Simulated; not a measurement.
CoSi2 (fluorite or antifluorite type, Fm-3m), the unnamed program at the PBE level (PAW), all energies at zero smearing, with the estimated change up to a 700 eV cutoff added, with one set of potentials and settings (totals compare only within such a set). Cell of 3 atoms (1 Co, 2 Si): -6399.175 eV.

| element | reference phase | E (eV/atom) |
|---|---|---|
| Co | P6_3/mmc, 2 atoms in the cell, spin-polarised | -5126.1559 |
| Si | Fd-3m, 2 atoms in the cell | -635.8096 |

Formation energy per atom, worked out: (-6399.175 − 1×(-5126.1559) − 2×(-635.8096))/3 = -0.467 eV/atom (-45 kJ per mol of atoms), at 0 K, without zero-point energy or fitted corrections.

Measured, for comparison: ΔH_f (eV/atom) -0.36 [room temperature; 298 K; as given in Amanda Wang, Ryan Kingsbury, Matthew McDermott et al., Scientific Reports (2021), doi:10.1038/s41598-021-94550-5] against -0.47. The calculation is for a static lattice.

Symmetry was held in the PBE relaxation; phonons on a q-mesh show no instability. The run is not spin-polarised. The references are the lowest solids computed at this level, not always the standard phases.

Potentials: the later of the program's two PAW sets.
